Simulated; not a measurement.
**H₃S+ (triplet): one geometry, many settings at scale of all distances = 0.870**

What do other methods and options give for H₃S+ (triplet) at this geometry, and how long do they take?

Computed with an electronic-structure code, Gaussian basis. Level: the settings change from run to run.

14 further runs of the same task are left out: 2 for a known fault of the program, 9 that didn't finish, 3 set aside as unsound or not needed. Runs told in other sessions of the task aren't counted.

**1. The geometry**

The geometry derives from a PBE0/def2-TZVP stationary point (not a proven minimum). All distances are scaled together.

4 atoms, charge 1, spin multiplicity 3.

Atoms are counted from 1 here; the program's logs count them from 0.

Bond lengths: S1–H2 1.181 Å, S1–H3 1.323 Å, S1–H4 1.323 Å. Angles: H2–S1–H3 89.9°, H2–S1–H4 89.9°, H3–S1–H4 179.9°.

**2. HF (UHF)/6-31++G****

in.yaml

```yaml
crystal:
  periodic: [false, false, false]
  atoms:
    - {symbol: S, position_ang: [0.000000, -0.034020, 0.000000]}
    - {symbol: H, position_ang: [0.000000, 1.146987, 0.000000]}
    - {symbol: H, position_ang: [0.000000, -0.032358, 1.322510]}
    - {symbol: H, position_ang: [0.000000, -0.032358, -1.322510]}
basis:
  gaussian: {orbitals: "6-31++G**"}
total_charge: 1
magnetization: {spin_polarized: true, initial_magnetization: 2}
hamiltonian: {xc: hf}
output: {forces: true, orbitals: {seedname: orbitals}}
```

Started as:

```bash
$ dft run in.yaml --threads 1 --pin off --events-out ev --progress --plain --max-ram 2393MiB
```

The log of the run:

```text
Functional definition: HF
  name "HF"
  cite "Fock, Z. Phys. 61, 126 (1930) doi:10.1007/BF01340294"
  parent pbe
  exchange = exact_x
  correlation = 0
365 factors; integrals over basis functions are off by at most 1.7e-3 eV
mean field evaluation 1: about -10850.0157 eV, gradient 9.2e0 eV
mean field evaluation 2: about -10850.0540 eV, gradient 9.2e0 eV
mean field evaluation 4: about -10850.7828 eV, gradient 9.0e-1 eV
mean field evaluation 8: about -10850.7942 eV, gradient 8.9e-4 eV
mean field -10850.79417560 eV, -398.7593310210 hartree, gradient 2.7e-5 eV, S^2 2.020535; 0 other end points of the search recorded, 0 dependent functions left out
the calculation of the forces begins
reference -10850.79417560 eV, -398.7593310210 hartree; 10, 8 occupied and 31, 33 virtual orbitals, 365 factors
Total energy: -10850.79417560 eV, -398.7593310210 hartree
Atom 0 at     0.000000    -0.034020     0.000000 Å, force     0.000000    -6.333860     0.000000 eV/Å
Atom 1 at     0.000000     1.146987     0.000000 Å, force     0.000000     6.911828     0.000000 eV/Å
Atom 2 at     0.000000    -0.032358     1.322510 Å, force    -0.000000    -0.288984     3.527922 eV/Å
Atom 3 at     0.000000    -0.032358    -1.322510 Å, force    -0.000000    -0.288984    -3.527922 eV/Å
Dipole moment:     0.000000     0.185211    -0.000000 e Å
```

Wall time 0.27 s (1 thread of AMD EPYC 7B13, shared host).

From the report: ⟨S²⟩ of the determinant 2.021 (pure triplet: 2.00).

**3. CCSD on ROHF/def2-TZVP**

Edit in.yaml of step 2 so:

```diff
@@ -8,6 +8,6 @@
 basis:
-  gaussian: {orbitals: "6-31++G**"}
+  gaussian: {orbitals: def2-TZVP}
 total_charge: 1
-magnetization: {spin_polarized: true, initial_magnetization: 2}
-hamiltonian: {xc: hf}
-output: {forces: true, orbitals: {seedname: orbitals}}
+magnetization: {spin_polarized: false, initial_magnetization: 2}
+correlation: {method: ccsd, electrons: all}
+accuracy: high
```

Same command.

The log of the run (excerpt; [...] marks lines left out):

```text
Functional definition: HF
  name "HF"
  cite "Fock, Z. Phys. 61, 126 (1930) doi:10.1007/BF01340294"
  parent pbe
[...]
931 factors; integrals over basis functions are off by at most 4.0e-9 eV
[...]
mean field -10851.74134828 eV, -398.7941389749 hartree, gradient 2.9e-8 eV, S^2 2.000000; 0 other end points of the search recorded, 0 dependent functions left out
reference -10851.74134828 eV, -398.7941389749 hartree; 10, 8 occupied and 45, 47 virtual orbitals, 931 factors
second order -6.95513922 eV of doubles, -0.14720000 eV of singles
cycle   1  -7.64348016 eV  change   -5.4e-1 eV  update   4.9e-2
[...]
cycle  19  -7.84231210 eV  change  -7.3e-10 eV  update   1.0e-9
Total energy: -10859.58366038 eV, -399.0823386288 hartree
```

It took 3.6 s on 1 thread of AMD EPYC 7B13, shared host; peak memory 0.28 GiB.

From the report: correlation -7.8423 eV; T1 0.014; largest double amplitude 0.05.

**4. CCSDT/6-31++G****

Edit in.yaml of step 3 so:

```diff
@@ -8,6 +8,6 @@
 basis:
-  gaussian: {orbitals: def2-TZVP}
+  gaussian: {orbitals: "6-31++G**"}
 total_charge: 1
 magnetization: {spin_polarized: false, initial_magnetization: 2}
-correlation: {method: ccsd, electrons: all}
-accuracy: high
+hamiltonian: {xc: {name: B3LYP}}
+correlation: {method: ccsdt, electrons: outside_noble_gas}
```

Same command.

The log of the run (excerpt; [...] marks lines left out):

```text
Functional definition: B3LYP
  name "B3LYP"
  cite "Stephens, Devlin, Chabalowski & Frisch, J. Phys. Chem. 98, 11623 (1994) doi:10.1021/j100096a001"
  cite "Becke, Phys. Rev. A 38, 3098 (1988) doi:10.1103/PhysRevA.38.3098"
  cite "Lee, Yang & Parr, Phys. Rev. B 37, 785 (1988) doi:10.1103/PhysRevB.37.785"
  cite "Vosko, Wilk & Nusair, Can. J. Phys. 58, 1200 (1980) doi:10.1139/p80-159"
[...]
688 factors; integrals over basis functions are off by at most 2.5e-7 eV
[...]
mean field -10869.68837997 eV, -399.4536802245 hartree, gradient 3.3e-6 eV, S^2 2.000000; 0 other end points of the search recorded, 0 dependent functions left out
5 core orbitals not correlated: weight in the atoms' cores, before any rotation towards them, 1.000 or more for the frozen orbitals, at most 0.000 for the correlated occupied ones
reference -10850.39535895 eV, -398.7446747792 hartree; 5, 3 occupied and 31, 33 virtual orbitals, 688 factors
second order -3.45815815 eV of doubles, -0.21722558 eV of singles
cycle   1  -4.12592539 eV  change   -4.5e-1 eV  update   4.5e-2
[...]
cycle  12  -4.36228915 eV  change   -5.1e-7 eV  update   4.3e-7
Total energy: -10854.75764809 eV, -398.9049859484 hartree
```

Run time: 3.7 s. Hardware: 1 thread of AMD EPYC 7B13, shared host.

From the report: correlation -4.3623 eV; T1 0.018; largest double amplitude 0.06. The orbitals are Kohn-Sham ones, so correlation energy and T1 don't compare with those on Hartree-Fock orbitals.

**5. MP2 on UHF/6-31G**

in.yaml

```yaml
crystal:
  periodic: [false, false, false]
  atoms:
    - {symbol: S, position_ang: [0.000000, -0.034020, 0.000000]}
    - {symbol: H, position_ang: [0.000000, 1.146987, 0.000000]}
    - {symbol: H, position_ang: [0.000000, -0.032358, 1.322510]}
    - {symbol: H, position_ang: [0.000000, -0.032358, -1.322510]}
basis:
  gaussian: {orbitals: 6-31G, fitting: {mean_field: def2-universal-jkfit}}
total_charge: 1
magnetization: {spin_polarized: true, initial_magnetization: 2}
hamiltonian: {pseudopotentials: {relativity: scalar}}
correlation: {method: mp2, electrons: all}
```

Launched as before.

The log of the run:

```text
Functional definition: HF
  name "HF"
  cite "Fock, Z. Phys. 61, 126 (1930) doi:10.1007/BF01340294"
  parent pbe
  exchange = exact_x
  correlation = 0
182 factors; integrals over basis functions are off by at most 6.1e-2 eV
mean field evaluation 1: about -10873.7242 eV, gradient 7.5e0 eV
mean field evaluation 2: about -10874.1778 eV, gradient 2.1e0 eV
mean field evaluation 4: about -10874.2338 eV, gradient 1.8e-1 eV
mean field -10874.23427995 eV, -399.6207389674 hartree, gradient 3.0e-6 eV, S^2 2.019876; 0 other end points of the search recorded, 0 dependent functions left out
reference -10874.23427995 eV, -399.6207389674 hartree; 10, 8 occupied and 9, 11 virtual orbitals, 182 factors
second order -1.36056724 eV of doubles, -0.00000000 eV of singles
Total energy: -10875.59484719 eV, -399.6707388911 hartree
Relativity: scalar
```

Run time: 0.12 s. Hardware: 1 thread of AMD EPYC 7B13, shared host.

From the report: ⟨S²⟩ of the determinant 2.020 (pure triplet: 2.00).

**6. MP2 on ROHF/6-31G**

Edit in.yaml of step 5 so:

```diff
@@ -8,6 +8,5 @@
 basis:
-  gaussian: {orbitals: 6-31G, fitting: {mean_field: def2-universal-jkfit}}
+  gaussian: {orbitals: 6-31G}
 total_charge: 1
-magnetization: {spin_polarized: true, initial_magnetization: 2}
-hamiltonian: {pseudopotentials: {relativity: scalar}}
+magnetization: {spin_polarized: false, initial_magnetization: 2}
 correlation: {method: mp2, electrons: all}
```

Same command.

The log of the run:

```text
Functional definition: HF
  name "HF"
  cite "Fock, Z. Phys. 61, 126 (1930) doi:10.1007/BF01340294"
  parent pbe
  exchange = exact_x
  correlation = 0
236 factors; integrals over basis functions are off by at most 2.5e-4 eV
mean field evaluation 1: about -10847.4352 eV, gradient 8.9e0 eV
mean field evaluation 2: about -10847.4432 eV, gradient 8.9e0 eV
mean field evaluation 4: about -10847.7748 eV, gradient 1.3e-1 eV
mean field evaluation 8: about -10847.7749 eV, gradient 1.2e-5 eV
mean field -10847.77486212 eV, -398.6483732970 hartree, gradient 2.0e-6 eV, S^2 2.000000; 0 other end points of the search recorded, 0 dependent functions left out
mean field evaluation 16: about -10847.9586 eV, gradient 1.8e-1 eV
reference -10847.77486212 eV, -398.6483732970 hartree; 10, 8 occupied and 9, 11 virtual orbitals, 236 factors
second order -1.45411637 eV of doubles, -0.10442308 eV of singles
Total energy: -10849.33340157 eV, -398.7056485654 hartree
```

Run time: 0.15 s. Hardware: 1 thread of AMD EPYC 7B13, shared host.

**7. CCSD(T) on UHF/def2-SVP**

Edit in.yaml of step 6 so:

```diff
@@ -8,5 +8,7 @@
 basis:
-  gaussian: {orbitals: 6-31G}
+  gaussian: {orbitals: def2-SVP}
 total_charge: 1
-magnetization: {spin_polarized: false, initial_magnetization: 2}
-correlation: {method: mp2, electrons: all}
+magnetization: {spin_polarized: true, initial_magnetization: 2}
+correlation: {method: ccsd_t, electrons: valence, diis_vectors: 1}
+accuracy: high
+scf: {lower_state_search: off}
```

Launched as before.

The log of the run (excerpt; [...] marks lines left out):

```text
Functional definition: HF
  name "HF"
  cite "Fock, Z. Phys. 61, 126 (1930) doi:10.1007/BF01340294"
  parent pbe
[...]
627 factors; integrals over basis functions are off by at most 3.5e-9 eV
[...]
mean field -10847.81765728 eV, -398.6499459900 hartree, gradient 2.4e-8 eV, S^2 2.020714; 0 other end points of the search recorded, 0 dependent functions left out
5 core orbitals not correlated: weight in the atoms' cores, before any rotation towards them, 1.000 or more for the frozen orbitals, at most 0.000 for the correlated occupied ones
reference -10847.81765728 eV, -398.6499459900 hartree; 5, 3 occupied and 23, 25 virtual orbitals, 627 factors
second order -3.37673791 eV of doubles, -0.00000000 eV of singles
cycle   1  -3.91268735 eV  change   -5.4e-1 eV  update   4.7e-2
[...]
cycle  25  -4.10337226 eV  change  -6.7e-10 eV  update  9.1e-10
perturbative correction -0.07890695 eV, -0.0028997769 hartree
Total energy: -10851.99993648 eV, -398.8036419160 hartree
Checks for a lower state left out: stability, starts, cluster_reference, orbital_swaps, neighbouring_geometries, increment
```

It took 0.85 s on 1 thread of AMD EPYC 7B13, shared host.

From the report: ⟨S²⟩ of the determinant 2.021 (pure triplet: 2.00); correlation -4.1823 eV; T1 0.011; largest double amplitude 0.06.

**8. The runs in one table**

```
                              level         correlated  functions  energy (eV)    time
                 HF (UHF)/6-31++G**                            41  -10850.7942  0.27 s
             CCSD on ROHF/def2-TZVP                all         55  -10859.5837   3.6 s
CCSDT/6-31++G** (on B3LYP orbitals)  outside noble gas         41  -10854.7576   3.7 s
  MP2 on UHF/6-31G (relativity set)                all         19  -10875.5948  0.12 s
                  MP2 on ROHF/6-31G                all         19  -10849.3334  0.15 s
            CCSD(T) on UHF/def2-SVP            valence         33  -10851.9999  0.85 s
```

**9. Outcome**

| quantity | value |
| --- | --- |
| runs | 6 |
| quickest | MP2 on UHF/6-31G (relativity set), 0.12 s |
| slowest | CCSDT/6-31++G** (on B3LYP orbitals), 3.7 s |

**Reading.** Total energies in different bases, with other cores or another treatment of relativity can't be set against each other. CCSDT/6-31++G** (on B3LYP orbitals) took 31 times as long as MP2 on UHF/6-31G (relativity set); the jobs differ in more than the method.
